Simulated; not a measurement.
Cubic perovskite KTaO3, treated with PBE (PAW).

Numerical settings: plane-wave cutoff 520 eV, 8×8×8 k mesh, Fermi–Dirac smearing 0.01 eV, scalar-relativistic PAW data made under PBE.

The cell is scaled about its equilibrium volume:

| V (Å³/atom) | P (GPa) | direct gap at Γ (eV) | smallest gap on the k mesh (eV) |
|---|---|---|---|
| 12.254 | 13.36 | 2.890 | 2.301 |
| 12.515 | 8.41 | 2.856 | 2.254 |
| 12.776 | 3.98 | 2.820 | 2.207 |
| 13.037 | 0.00 | 2.782 | 2.161 |
| 13.297 | -3.56 | 2.741 | 2.114 |
| 13.558 | -6.76 | 2.699 | 2.068 |
| 13.819 | -9.62 | 2.656 | 2.022 |

The fundamental gap (2.16 eV at the equilibrium volume, with added k points) lies elsewhere than Γ–Γ.

Measured, for comparison: band gap 3.64 eV (temperature not stated, no zero-point or thermal correction, indirect; as tabulated in Himmetoglu and Janotti (2016), arXiv:1601.06205).

Note: the relaxation could not lower the start's symmetry, so the cell can be a saddle point above a distorted one.

Spin–orbit coupling is not included.
